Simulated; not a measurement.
# C3H5F3: reading failed and doubtful runs

3 inputs were typed for C3H5F3. Each is run as it stands; the log then has to tell whether the result can be used.

The runs use an electronic-structure code, Gaussian basis; the settings change from run to run.

### Step 1. The relaxed structure

The structure was relaxed beforehand with PBE0-D4 in a triple-zeta def2 set.

SMILES `CC(F)C(F)F`, 11 atoms, charge 0, spin multiplicity 1.

Atoms are counted from 1 here; the program's logs count them from 0.

Bond lengths: C1–C2 1.504 Å, C1–H7 1.090 Å, C1–H8 1.090 Å, C1–H9 1.091 Å, C2–F3 1.384 Å, C2–C4 1.518 Å, C2–H10 1.096 Å, C4–F5 1.357 Å, C4–F6 1.352 Å, C4–H11 1.094 Å. Angles: C2–C1–H7 110.5°, C2–C1–H8 109.7°, C2–C1–H9 110.0°, H7–C1–H8 109.1°, H7–C1–H9 108.9°, H8–C1–H9 108.7°, C1–C2–F3 110.1°, C1–C2–C4 113.7°, C1–C2–H10 111.4°, F3–C2–C4 106.8°, F3–C2–H10 107.4°, C4–C2–H10 107.1°, C2–C4–F5 108.9°, C2–C4–F6 111.1°, C2–C4–H11 112.1°, F5–C4–F6 107.7°, F5–C4–H11 108.8°, F6–C4–H11 108.1°.

### Step 2. Try 1

in.yaml

```yaml
crystal:
  periodic: [false, false, false]
  atoms:
    - {symbol: C, position_ang: [-0.101428, 1.165709, -0.532037]}
    - {symbol: D, position_ang: [0.121699, -0.321255, -0.508343]}
    - {symbol: F, position_ang: [1.396389, -0.619213, -0.957788]}
    - {symbol: C, position_ang: [-0.010770, -0.936572, 0.872519]}
    - {symbol: F, position_ang: [-1.308095, -0.862011, 1.263832]}
    - {symbol: F, position_ang: [0.731552, -0.261990, 1.779066]}
    - {symbol: H, position_ang: [0.626260, 1.670678, 0.103384]}
    - {symbol: H, position_ang: [-0.002020, 1.536329, -1.552557]}
    - {symbol: H, position_ang: [-1.105318, 1.398103, -0.172370]}
    - {symbol: H, position_ang: [-0.586169, -0.841915, -1.162616]}
    - {symbol: H, position_ang: [0.303302, -1.984862, 0.887409]}
basis:
  gaussian: {orbitals: 6-31G, fitting: {mean_field: def2-universal-jkfit}, final_grid: {core_spheres: 8, valence_spheres: 7, degree: 23}}
hamiltonian: {xc: {name: B97}}
output: {forces: true}
```

Command:

```console
dft run in.yaml --threads 4 --pin off --events-out ev --progress --plain --max-ram 10444MiB
```

The program printed:

```text
Error: YAML parse error: error: line 5 column 16: `D` is not an element symbol (H … Og, case-exact)
 --> <input>:5:16
  |
3 |   atoms:
4 |     - {symbol: C, position_ang: [-0.101428, 1.165709, -0.532037]}
5 |     - {symbol: D, position_ang: [0.121699, -0.321255, -0.508343]}
  |                ^ `D` is not an element symbol (H … Og, case-exact)
6 |     - {symbol: F, position_ang: [1.396389, -0.619213, -0.957788]}
7 |     - {symbol: C, position_ang: [-0.010770, -0.936572, 0.872519]}
  |
```

Run time: 0.05 s. Hardware: 4 threads of Arm Neoverse V1, shared host.

Diagnosis: The program refused the input. An element symbol is wrong. Cure: correct the symbol.

### Step 3. Try 2

in.yaml

```yaml
crystal:
  periodic: [false, false, false]
  atoms:
    - {symbol: C, position_ang: [-0.278926, 3.205699, -1.463101]}
    - {symbol: C, position_ang: [0.334671, -0.883452, -1.397943]}
    - {symbol: F, position_ang: [3.840071, -1.702835, -2.633916]}
    - {symbol: C, position_ang: [-0.029616, -2.575573, 2.399426]}
    - {symbol: F, position_ang: [-3.597261, -2.370530, 3.475538]}
    - {symbol: F, position_ang: [2.011767, -0.720472, 4.892433]}
    - {symbol: H, position_ang: [1.722214, 4.594365, 0.284305]}
    - {symbol: H, position_ang: [-0.005555, 4.224905, -4.269533]}
    - {symbol: H, position_ang: [-3.039625, 3.844783, -0.474016]}
    - {symbol: H, position_ang: [-1.611966, -2.315267, -3.197193]}
    - {symbol: H, position_ang: [0.834081, -5.458371, 2.440376]}
basis:
  gaussian: {orbitals: STO-3G, final_grid: {core_spheres: 5, valence_spheres: 4, degree: 11}}
hamiltonian: {xc: {name: PBEsol}, dispersion: d4}
accuracy: high
output: {forces: true}
```

The command is unchanged.

The program printed:

```text
Functional definition: PBEsol
  name "PBEsol"
  cite "Perdew et al., Phys. Rev. Lett. 100, 136406 (2008) doi:10.1103/PhysRevLett.100.136406"
  cite "Perdew, Burke & Ernzerhof, Phys. Rev. Lett. 77, 3865 (1996) doi:10.1103/PhysRevLett.77.3865"
  parent pbesol
  exchange = pbesol_x
  correlation = pbesol_c
503 factors; integrals over basis functions are off by at most 1.7e-8 eV
mean field evaluation 1: about -10974.5555 eV, gradient 4.4e1 eV
mean field evaluation 2: about -9847.1141 eV, gradient 1.6e1 eV
mean field evaluation 4: about -10796.8926 eV, gradient 3.8e1 eV
mean field evaluation 8: about -11064.9356 eV, gradient 1.5e1 eV
mean field evaluation 16: about -11071.3285 eV, gradient 1.5e0 eV
mean field evaluation 32: about -11071.5089 eV, gradient 1.7e-2 eV
mean field evaluation 64: about -11040.6135 eV, gradient 8.0e1 eV
mean field evaluation 96: about -11071.4949 eV, gradient 7.6e-1 eV
mean field evaluation 128: about -11071.4069 eV, gradient 2.3e0 eV
mean field evaluation 160: about -11069.9324 eV, gradient 2.0e1 eV
mean field evaluation 192: about -11066.3158 eV, gradient 1.9e1 eV
mean field evaluation 224: about -11071.4902 eV, gradient 1.2e-1 eV
mean field evaluation 256: about -11071.5071 eV, gradient 9.4e-3 eV
mean field evaluation 288: about -11071.5066 eV, gradient 4.9e-2 eV
mean field evaluation 320: about -11071.3886 eV, gradient 5.1e0 eV
mean field evaluation 352: about -11071.5070 eV, gradient 1.9e-2 eV
mean field evaluation 384: about -11071.5097 eV, gradient 4.4e-9 eV
mean field evaluation 416: about -11071.5029 eV, gradient 7.9e-3 eV
mean field evaluation 448: about -11071.5079 eV, gradient 4.5e-7 eV
mean field evaluation 480: about -11071.5088 eV, gradient 3.5e-2 eV
mean field evaluation 512: about -11071.5094 eV, gradient 8.7e-3 eV
mean field evaluation 544: about -11070.5644 eV, gradient 1.2e1 eV
mean field evaluation 576: about -11067.2925 eV, gradient 1.4e1 eV
mean field evaluation 608: about -11071.4960 eV, gradient 4.7e-1 eV
mean field evaluation 640: about -11071.5079 eV, gradient 3.8e-4 eV
mean field evaluation 672: about -11071.5059 eV, gradient 1.7e-2 eV
mean field evaluation 704: about -11071.4696 eV, gradient 6.0e-1 eV
mean field evaluation 736: about -11071.5077 eV, gradient 1.7e-2 eV
mean field evaluation 768: about -11071.5072 eV, gradient 2.6e-2 eV
mean field -11071.50969371 eV, -406.8704767049 hartree, gradient 4.4e-9 eV, S^2 0.000000; 20 other end points of the search recorded, 0 dependent functions left out
the calculation of the forces begins
reference -11071.50969520 eV, -406.8704767597 hartree; 25, 25 occupied and 10, 10 virtual orbitals, 503 factors
Total energy: -11071.53672807 eV, -406.8714701993 hartree
Atom 0 at    -0.278926     3.205699    -1.463101 Å, force    -0.167968     1.169773    -0.017871 eV/Å
Atom 1 at     0.334671    -0.883452    -1.397943 Å, force    -0.764266    -0.671496    -0.774043 eV/Å
Atom 2 at     3.840071    -1.702835    -2.633916 Å, force    -0.160341     0.033438     0.052921 eV/Å
Atom 3 at    -0.029616    -2.575573     2.399426 Å, force     0.325430    -1.160458     0.101191 eV/Å
Atom 4 at    -3.597261    -2.370530     3.475538 Å, force     0.188500    -0.013085    -0.055881 eV/Å
Atom 5 at     2.011767    -0.720472     4.892433 Å, force    -0.109455    -0.107698    -0.136893 eV/Å
Atom 6 at     1.722214     4.594365     0.284305 Å, force    -0.817945    -0.568228    -0.708392 eV/Å
Atom 7 at    -0.005555     4.224905    -4.269533 Å, force    -0.111225    -0.411435     1.124473 eV/Å
Atom 8 at    -3.039625     3.844783    -0.474016 Å, force     1.108624    -0.257178    -0.396964 eV/Å
Atom 9 at    -1.611966    -2.315267    -3.197193 Å, force     0.902056     0.657101     0.825536 eV/Å
Atom 10 at     0.834081    -5.458371     2.440376 Å, force    -0.393410     1.329266    -0.014078 eV/Å
Dipole moment:     0.004061    -0.022637    -0.037537 e Å
```

Run time: 17 s. Hardware: 4 threads of Arm Neoverse V1, shared host.

**Diagnosis.** It ended without an error, which proves nothing about the input. The geometry is stretched to more than twice its size. The shortest distance is 3.00 Å (C1–H7), against 1.09 Å in the relaxed molecule. Its energy is no property of the relaxed molecule. To mend it, use the relaxed coordinates.

### Step 4. Try 3

in.yaml

```yaml
crystal:
  periodic: [false, false, false]
  atoms:
    - {symbol: D, position_ang: [-0.101428, 1.165709, -0.532037]}
    - {symbol: C, position_ang: [0.121699, -0.321255, -0.508343]}
    - {symbol: F, position_ang: [1.396389, -0.619213, -0.957788]}
    - {symbol: C, position_ang: [-0.010770, -0.936572, 0.872519]}
    - {symbol: F, position_ang: [-1.308095, -0.862011, 1.263832]}
    - {symbol: F, position_ang: [0.731552, -0.261990, 1.779066]}
    - {symbol: H, position_ang: [0.626260, 1.670678, 0.103384]}
    - {symbol: H, position_ang: [-0.002020, 1.536329, -1.552557]}
    - {symbol: H, position_ang: [-1.105318, 1.398103, -0.172370]}
    - {symbol: H, position_ang: [-0.586169, -0.841915, -1.162616]}
    - {symbol: H, position_ang: [0.303302, -1.984862, 0.887409]}
basis:
  gaussian: {orbitals: aug-pcseg-2}
hamiltonian: {xc: {name: rPW86-PBE}}
output: {forces: true}
```

The command is unchanged.

The program printed:

```text
Error: YAML parse error: error: line 4 column 16: `D` is not an element symbol (H … Og, case-exact)
 --> <input>:4:16
  |
2 |   periodic: [false, false, false]
3 |   atoms:
4 |     - {symbol: D, position_ang: [-0.101428, 1.165709, -0.532037]}
  |                ^ `D` is not an element symbol (H … Og, case-exact)
5 |     - {symbol: C, position_ang: [0.121699, -0.321255, -0.508343]}
6 |     - {symbol: F, position_ang: [1.396389, -0.619213, -0.957788]}
  |
```

It took 0.05 s on 4 threads of Arm Neoverse V1, shared host.

**Diagnosis.** Refused before any calculation. An element symbol is wrong. Cure: correct the symbol.

### Step 5. How the tries ended

```csv
try,level,ended,cause,time
1,B97/6-31G,refused,an element symbol is wrong,0.05 s
2,PBEsol/STO-3G,converged,the geometry is stretched to more than twice its size,17 s
3,rPW86-PBE/aug-pcseg-2,refused,an element symbol is wrong,0.05 s
```

2 refused, 1 converged. A refusal costs next to no computing time. The dangerous case is the input that converges on a wrong geometry, charge, spin, basis or grid: often only a look at the input shows it.
